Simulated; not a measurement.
# NH₃ (singlet): one geometry, many settings at scale of all distances = 0.877

What do other methods and options give for NH₃ (singlet) at this geometry, and how long do they take?

Method: the settings change from run to run; program: unnamed code, Gaussian basis.

14 further runs of the same task are left out: 3 for a known fault of the program, 9 that didn't finish, 2 set aside as unsound or not needed.

### 1 The geometry

The geometry derives from a PBE0/def2-TZVP stationary point (not a proven minimum). All distances are scaled together.

4 atoms, charge 0, spin multiplicity 1.

Atoms are counted from 1 here; the program's logs count them from 0.

Bond lengths: N1–H2 0.888 Å, N1–H3 0.888 Å, N1–H4 0.888 Å. Angles: H2–N1–H3 107.1°, H2–N1–H4 107.1°, H3–N1–H4 107.1°.

### 2 MP2 on RHF/6-31G

in.yaml reads:

```yaml
crystal:
  periodic: [false, false, false]
  atoms:
    - {symbol: N, position_ang: [0.000304, -0.000062, -0.058477]}
    - {symbol: H, position_ang: [0.823093, 0.011360, 0.275144]}
    - {symbol: H, position_ang: [-0.423241, 0.708800, 0.267928]}
    - {symbol: H, position_ang: [-0.404073, -0.719294, 0.269550]}
basis:
  gaussian: {orbitals: 6-31G}
magnetization: {spin_polarized: false}
hamiltonian: {pseudopotentials: {relativity: scalar}}
correlation: {method: mp2, electrons: outside_noble_gas}
```

On the command line:

```bash
$ dft run in.yaml --threads 1 --pin off --events-out ev --progress --plain --max-ram 2393MiB
```

What it wrote:

```text
Functional definition: HF
  name "HF"
  cite "Fock, Z. Phys. 61, 126 (1930) doi:10.1007/BF01340294"
  parent pbe
  exchange = exact_x
  correlation = 0
228 factors; integrals over basis functions are off by at most 3.0e-4 eV
mean field evaluation 1: about -1525.9848 eV, gradient 3.0e1 eV
mean field evaluation 2: about -1525.9836 eV, gradient 3.0e1 eV
mean field evaluation 4: about -1527.7135 eV, gradient 1.3e0 eV
mean field evaluation 8: about -1527.7175 eV, gradient 2.5e-5 eV
mean field -1527.71752395 eV, -56.1425834810 hartree, gradient 3.5e-6 eV, S^2 0.000000; 0 other end points of the search recorded, 0 dependent functions left out
1 core orbitals not correlated: weight in the atoms' cores, before any rotation towards them, 1.000 or more for the frozen orbitals, at most 0.000 for the correlated occupied ones
reference -1527.71752395 eV, -56.1425834810 hartree; 4, 4 occupied and 10, 10 virtual orbitals, 228 factors
second order -2.83917785 eV of doubles, -0.00000000 eV of singles
Total energy: -1530.55670180 eV, -56.2469213427 hartree
Relativity: scalar
```

It took 0.09 s on 1 thread of Arm Neoverse V1, shared host.

### 3 CCSD on RHF/6-31++G**

in.yaml, as its differences from that of step 2:

```diff
@@ -8,5 +8,4 @@
 basis:
-  gaussian: {orbitals: 6-31G}
+  gaussian: {orbitals: "6-31++G**"}
 magnetization: {spin_polarized: false}
-hamiltonian: {pseudopotentials: {relativity: scalar}}
-correlation: {method: mp2, electrons: outside_noble_gas}
+correlation: {method: ccsd, electrons: all, diis_vectors: 1}
```

The command is unchanged.

What it wrote, cut to the lines that bear on the results:

```text
Functional definition: HF
  name "HF"
  cite "Fock, Z. Phys. 61, 126 (1930) doi:10.1007/BF01340294"
  parent pbe
[...]
344 factors; integrals over basis functions are off by at most 1.0e-3 eV
[...]
mean field -1528.06756956 eV, -56.1554474198 hartree, gradient 2.1e-6 eV, S^2 0.000000; 0 other end points of the search recorded, 0 dependent functions left out
reference -1528.06756956 eV, -56.1554474198 hartree; 5, 5 occupied and 32, 32 virtual orbitals, 344 factors
second order -5.14873508 eV of doubles, -0.00000000 eV of singles
cycle   1  -5.42218733 eV  change   -2.7e-1 eV  update   3.3e-2
[...]
cycle  10  -5.52829453 eV  change   -5.1e-6 eV  update   6.0e-6
Total energy: -1533.59586409 eV, -56.3586084967 hartree
```

Wall time 0.21 s (1 thread of Arm Neoverse V1, shared host).

From the report: correlation -5.5283 eV; T1 0.006; largest double amplitude 0.04.

### 4 CASCI(2,2)/6-31G

in.yaml, as its differences from that of step 3:

```diff
@@ -8,4 +8,5 @@
 basis:
-  gaussian: {orbitals: "6-31++G**"}
-magnetization: {spin_polarized: false}
-correlation: {method: ccsd, electrons: all, diis_vectors: 1}
+  gaussian: {orbitals: 6-31G}
+correlation: {active_space: {window: {electrons: 2, orbitals: 2}, fixed_orbitals: true}}
+scf: {lower_state_search: light}
+output: {forces: true}
```

The command is unchanged.

What it wrote, cut to the lines that bear on the results:

```text
Functional definition: HF
  name "HF"
  cite "Fock, Z. Phys. 61, 126 (1930) doi:10.1007/BF01340294"
  parent pbe
[...]
228 factors; integrals over basis functions are off by at most 3.0e-4 eV
[...]
mean field -1526.96948397 eV, -56.1150935189 hartree, gradient 3.5e-6 eV, S^2 0.000000; 0 other end points of the search recorded, 0 dependent functions left out
reference -1526.96948397 eV, -56.1150935189 hartree; 5, 5 occupied and 10, 10 virtual orbitals, 228 factors
state -1526.97209351 eV, -56.1151894175 hartree
[...]
Total energy: -1526.97209351 eV, -56.1151894175 hartree
Atom 0 at     0.000304    -0.000062    -0.058477 Å, force     0.031017    -0.006382    -5.986182 eV/Å
Atom 1 at     0.823093     0.011360     0.275144 Å, force     8.088829     0.110883     2.037361 eV/Å
Atom 2 at    -0.423241     0.708800     0.267928 Å, force    -4.154067     6.961887     1.966445 eV/Å
Atom 3 at    -0.404073    -0.719294     0.269550 Å, force    -3.965778    -7.066388     1.982377 eV/Å
Dipole moment:    -0.002481     0.000509     0.477628 e Å
```

Wall time 0.09 s (1 thread of Arm Neoverse V1, shared host).

From the report: 4 determinants; active occupations 2.00, 0.00.

### 5 CCSD/cc-pVDZ

in.yaml, as its differences from that of step 4:

```diff
@@ -8,5 +8,6 @@
 basis:
-  gaussian: {orbitals: 6-31G}
-correlation: {active_space: {window: {electrons: 2, orbitals: 2}, fixed_orbitals: true}}
-scf: {lower_state_search: light}
+  gaussian: {orbitals: cc-pVDZ}
+magnetization: {spin_polarized: false}
+hamiltonian: {xc: {name: PBE0}}
+correlation: {method: ccsd, electrons: outside_noble_gas, diis_vectors: 4}
 output: {forces: true}
```

Launched as before.

What it wrote, cut to the lines that bear on the results:

```text
Functional definition: PBE0
  name "PBE0"
  cite "Adamo & Barone, J. Chem. Phys. 110, 6158 (1999) doi:10.1063/1.478522"
  cite "Perdew, Burke & Ernzerhof, Phys. Rev. Lett. 77, 3865 (1996) doi:10.1103/PhysRevLett.77.3865"
  parent pbe
[...]
262 factors; integrals over basis functions are off by at most 9.0e-4 eV
[...]
mean field -1535.52292479 eV, -56.4294266713 hartree, gradient 6.7e-6 eV, S^2 0.000000; 0 other end points of the search recorded, 0 dependent functions left out
1 core orbitals not correlated: weight in the atoms' cores, before any rotation towards them, 1.000 or more for the frozen orbitals, at most 0.000 for the correlated occupied ones
reference -1527.76303835 eV, -56.1442561043 hartree; 4, 4 occupied and 24, 24 virtual orbitals, 262 factors
second order -4.89685930 eV of doubles, -0.04039011 eV of singles
cycle   1  -5.20379282 eV  change   -2.7e-1 eV  update   2.8e-2
[...]
cycle   8  -5.30183795 eV  change    3.1e-6 eV  update   3.1e-6
[...]
Total energy: -1533.06487629 eV, -56.3390950551 hartree
Atom 0 at     0.000304    -0.000062    -0.058477 Å, force     0.048939    -0.010060    -9.436729 eV/Å
Atom 1 at     0.823093     0.011360     0.275144 Å, force     8.662972     0.119898     3.190548 eV/Å
Atom 2 at    -0.423241     0.708800     0.267928 Å, force    -4.456843     7.461619     3.114554 eV/Å
Atom 3 at    -0.404073    -0.719294     0.269550 Å, force    -4.255068    -7.571457     3.131627 eV/Å
Dipole moment:    -0.001747     0.000359     0.336377 e Å
```

It took 0.72 s on 1 thread of Arm Neoverse V1, shared host.

From the report: correlation -5.3018 eV; T1 0.004; largest double amplitude 0.04. The orbitals are Kohn-Sham ones, so correlation energy and T1 don't compare with those on Hartree-Fock orbitals.

### 6 MRCISD+Q(4,4)/6-31G

in.yaml reads:

```yaml
crystal:
  periodic: [false, false, false]
  atoms:
    - {symbol: N, position_ang: [0.000304, -0.000062, -0.058477]}
    - {symbol: H, position_ang: [0.823093, 0.011360, 0.275144]}
    - {symbol: H, position_ang: [-0.423241, 0.708800, 0.267928]}
    - {symbol: H, position_ang: [-0.404073, -0.719294, 0.269550]}
basis:
  gaussian: {orbitals: 6-31G}
correlation: {method: fic_mrcisd_q, electrons: outside_noble_gas, active_space: {window: {electrons: 4, orbitals: 4}}}
```

Same command.

What it wrote, cut to the lines that bear on the results:

```text
Functional definition: HF
  name "HF"
  cite "Fock, Z. Phys. 61, 126 (1930) doi:10.1007/BF01340294"
  parent pbe
[...]
228 factors; integrals over basis functions are off by at most 3.0e-4 eV
[...]
mean field -1526.96948397 eV, -56.1150935189 hartree, gradient 3.5e-6 eV, S^2 0.000000; 0 other end points of the search recorded, 0 dependent functions left out
reference -1526.96948397 eV, -56.1150935189 hartree; 5, 5 occupied and 10, 10 virtual orbitals, 228 factors
state -1527.89862343 eV, -56.1492387642 hartree
contracted CI cycle   1: correlation 0.00000000 eV, 0.0000000000 hartree, residual 1.35e1 eV
contracted CI cycle   2: correlation -2.09200875 eV, -0.0768799036 hartree, residual 2.63e0 eV
contracted CI cycle   3: correlation -2.18113188 eV, -0.0801551180 hartree, residual 5.89e-1 eV
contracted CI cycle   4: correlation -2.18601164 eV, -0.0803344459 hartree, residual 1.72e-1 eV
[...]
contracted CI cycle   4: correlation -2.19058327 eV, -0.0805024502 hartree, residual 1.25e-1 eV
contracted CI cycle   5: correlation -2.19080958 eV, -0.0805107672 hartree, residual 3.38e-2 eV
contracted CI cycle   6: correlation -2.19082787 eV, -0.0805114392 hartree, residual 1.13e-2 eV
contracted CI cycle   7: correlation -2.19082988 eV, -0.0805115131 hartree, residual 3.41e-3 eV
contracted CI cycle   8: correlation -2.19083007 eV, -0.0805115200 hartree, residual 9.36e-4 eV
state -1527.89670810 eV, -56.1491683771 hartree; corrected -1530.14900556 eV, -56.2319387820 hartree
state -1527.89670810 eV, -56.1491683771 hartree; corrected -1530.14900556 eV, -56.2319387820 hartree
the orbitals are reached from a further start. From the first start the search ends at -1527.89862324 eV, -56.1492387571 hartree
WARN: the results are in doubt because another end's mean lies 0.002 eV lower, and its corrected mean 0.002 eV higher
Total energy: -1530.14900556 eV, -56.2319387820 hartree
In doubt: another end's mean lies 0.002 eV lower, and its corrected mean 0.002 eV higher
```

Wall time 0.63 s (1 thread of Arm Neoverse V1, shared host).

From the report: 36 determinants; active occupations 1.99, 1.99, 0.01, 0.01. Mind the lines of doubt at the end of the log.

### 7 CCSDT(Q)/B on RHF/cc-pVDZ

in.yaml, as its differences from that of step 6:

```diff
@@ -8,3 +8,4 @@
 basis:
-  gaussian: {orbitals: 6-31G}
-correlation: {method: fic_mrcisd_q, electrons: outside_noble_gas, active_space: {window: {electrons: 4, orbitals: 4}}}
+  gaussian: {orbitals: cc-pVDZ}
+magnetization: {spin_polarized: false}
+correlation: {method: ccsdt_q_b, electrons: outside_noble_gas}
```

Launched as before.

What it wrote, cut to the lines that bear on the results:

```text
Functional definition: HF
  name "HF"
  cite "Fock, Z. Phys. 61, 126 (1930) doi:10.1007/BF01340294"
  parent pbe
[...]
535 factors; integrals over basis functions are off by at most 1.3e-7 eV
[...]
mean field -1527.81989606 eV, -56.1463455866 hartree, gradient 1.9e-6 eV, S^2 0.000000; 0 other end points of the search recorded, 0 dependent functions left out
1 core orbitals not correlated: weight in the atoms' cores, before any rotation towards them, 1.000 or more for the frozen orbitals, at most 0.000 for the correlated occupied ones
reference -1527.81989606 eV, -56.1463455866 hartree; 4, 4 occupied and 24, 24 virtual orbitals, 535 factors
second order -4.84793032 eV of doubles, -0.00000000 eV of singles
cycle   1  -5.15621512 eV  change   -3.1e-1 eV  update   3.6e-2
[...]
cycle  11  -5.35117236 eV  change   -4.6e-7 eV  update   1.9e-7
perturbative correction -0.00650049 eV, -0.0002388885 hartree
Total energy: -1533.17756891 eV, -56.3432364323 hartree
```

It took 1.1 s on 1 thread of Arm Neoverse V1, shared host.

From the report: correlation -5.3577 eV; T1 0.004; largest double amplitude 0.04.

### 8 BCCD(T) on RHF/def2-TZVP

in.yaml, as its differences from that of step 7:

```diff
@@ -8,4 +8,6 @@
 basis:
-  gaussian: {orbitals: cc-pVDZ}
+  gaussian: {orbitals: def2-TZVP}
 magnetization: {spin_polarized: false}
-correlation: {method: ccsdt_q_b, electrons: outside_noble_gas}
+correlation: {method: bccd_t, electrons: all}
+accuracy: high
+scf: {lower_state_search: off}
```

Launched as before.

What it wrote, cut to the lines that bear on the results:

```text
Functional definition: HF
  name "HF"
  cite "Fock, Z. Phys. 61, 126 (1930) doi:10.1007/BF01340294"
  parent pbe
[...]
821 factors; integrals over basis functions are off by at most 3.7e-9 eV
[...]
mean field -1528.60674611 eV, -56.1752617926 hartree, gradient 3.3e-8 eV, S^2 0.000000; 0 other end points of the search recorded, 0 dependent functions left out
reference -1528.60674611 eV, -56.1752617926 hartree; 5, 5 occupied and 44, 44 virtual orbitals, 821 factors
second order -6.44763887 eV of doubles, -0.00000000 eV of singles
cycle   1  -6.70632679 eV  change   -2.6e-1 eV  update   3.2e-2
[...]
cycle  18  -6.81855338 eV  change   6.8e-11 eV  update  8.6e-10
perturbative correction -0.16906035 eV, -0.0062128534 hartree
Total energy: -1535.59435984 eV, -56.4320518610 hartree
Checks for a lower state left out: stability, starts, cluster_reference, orbital_swaps, neighbouring_geometries, increment
```

Run time: 1.1 s. Hardware: 1 thread of Arm Neoverse V1, shared host.

From the report: correlation -6.9876 eV; largest double amplitude 0.05.

### 9 MP2 on RHF/def2-SVPD

in.yaml, as its differences from that of step 8:

```diff
@@ -8,6 +8,6 @@
 basis:
-  gaussian: {orbitals: def2-TZVP}
+  gaussian: {orbitals: def2-SVPD}
 magnetization: {spin_polarized: false}
-correlation: {method: bccd_t, electrons: all}
+correlation: {method: mp2, electrons: outside_noble_gas}
 accuracy: high
-scf: {lower_state_search: off}
+output: {forces: true}
```

The command is unchanged.

What it wrote, cut to the lines that bear on the results:

```text
Functional definition: HF
  name "HF"
  cite "Fock, Z. Phys. 61, 126 (1930) doi:10.1007/BF01340294"
  parent pbe
[...]
850 factors; integrals over basis functions are off by at most 3.1e-9 eV
[...]
mean field -1526.84051060 eV, -56.1103538348 hartree, gradient 2.4e-8 eV, S^2 0.000000; 0 other end points of the search recorded, 0 dependent functions left out
1 core orbitals not correlated: weight in the atoms' cores, before any rotation towards them, 1.000 or more for the frozen orbitals, at most 0.000 for the correlated occupied ones
reference -1526.84051060 eV, -56.1103538348 hartree; 4, 4 occupied and 39, 39 virtual orbitals, 850 factors
second order -5.19815758 eV of doubles, -0.00000000 eV of singles
[...]
Total energy: -1532.03866818 eV, -56.3013826024 hartree
Atom 0 at     0.000304    -0.000062    -0.058477 Å, force     0.044552    -0.009160    -8.591831 eV/Å
Atom 1 at     0.823093     0.011360     0.275144 Å, force     8.460019     0.116853     2.907856 eV/Å
Atom 2 at    -0.423241     0.708800     0.267928 Å, force    -4.350797     7.285660     2.833652 eV/Å
Atom 3 at    -0.404073    -0.719294     0.269550 Å, force    -4.153774    -7.393354     2.850323 eV/Å
Dipole moment:    -0.001710     0.000351     0.329263 e Å
```

It took 0.57 s on 1 thread of Arm Neoverse V1, shared host.

### 10 CCSD(T) on RHF/cc-pVTZ-DK

in.yaml, as its differences from that of step 9:

```diff
@@ -8,6 +8,5 @@
 basis:
-  gaussian: {orbitals: def2-SVPD}
+  gaussian: {orbitals: cc-pVTZ-DK}
 magnetization: {spin_polarized: false}
-correlation: {method: mp2, electrons: outside_noble_gas}
+correlation: {method: ccsd_t, electrons: outside_noble_gas}
 accuracy: high
-output: {forces: true}
```

Launched as before.

What it wrote, cut to the lines that bear on the results:

```text
Functional definition: HF
  name "HF"
  cite "Fock, Z. Phys. 61, 126 (1930) doi:10.1007/BF01340294"
  parent pbe
[...]
1197 factors; integrals over basis functions are off by at most 3.0e-9 eV
[...]
mean field -1529.39539918 eV, -56.2042442586 hartree, gradient 2.2e-8 eV, S^2 0.000000; 0 other end points of the search recorded, 0 dependent functions left out
1 core orbitals not correlated: weight in the atoms' cores, before any rotation towards them, 1.000 or more for the frozen orbitals, at most 0.000 for the correlated occupied ones
reference -1529.39539918 eV, -56.2042442586 hartree; 4, 4 occupied and 67, 67 virtual orbitals, 1197 factors
second order -6.23810688 eV of doubles, -0.00000000 eV of singles
cycle   1  -6.45938041 eV  change   -2.2e-1 eV  update   3.2e-2
[...]
cycle  18  -6.57453517 eV  change  -5.9e-10 eV  update  9.5e-10
perturbative correction -0.18073885 eV, -0.0066420304 hartree
Total energy: -1536.15067321 eV, -56.4524960000 hartree
Relativity: scalar
```

Run time: 2 s. Hardware: 1 thread of Arm Neoverse V1, shared host; peak memory 0.27 GiB.

From the report: correlation -6.7553 eV; T1 0.005; largest double amplitude 0.04.

### 11 The runs in one table

Where basis and cores are those of an earlier FCI/6-31G run (-1530.1589 eV), and the state is the same kind, the miss against it is given. † marks a result that the program doubts.

```
                            level         correlated  functions  energy (eV)  from FCI (meV)    time
MP2 on RHF/6-31G (relativity set)  outside noble gas         15   -1530.5567                  0.09 s
            CCSD on RHF/6-31++G**                all         37   -1533.5959                  0.21 s
                 CASCI(2,2)/6-31G                            15   -1526.9721          3186.8  0.09 s
  CCSD/cc-pVDZ (on PBE0 orbitals)  outside noble gas         29   -1533.0649                  0.72 s
            MRCISD+Q(4,4)/6-31G †  outside noble gas         15   -1530.1490             9.9  0.63 s
        CCSDT(Q)/B on RHF/cc-pVDZ  outside noble gas         29   -1533.1776                   1.1 s
         BCCD(T) on RHF/def2-TZVP                all         49   -1535.5944                   1.1 s
             MP2 on RHF/def2-SVPD  outside noble gas         44   -1532.0387                  0.57 s
        CCSD(T) on RHF/cc-pVTZ-DK  outside noble gas         72   -1536.1507                     2 s
```

### 12 Summary of results

```
quantity                                      value
    runs                                          9
quickest  MP2 on RHF/6-31G (relativity set), 0.09 s
 slowest             CCSD(T) on RHF/cc-pVTZ-DK, 2 s
```

What this shows: Total energies in different bases, with other cores or another treatment of relativity can't be set against each other. CCSD(T) on RHF/cc-pVTZ-DK took 22 times as long as MP2 on RHF/6-31G (relativity set); the jobs differ in more than the method. Hartree-Fock, CASSCF and CASCI lack dynamic correlation by design.
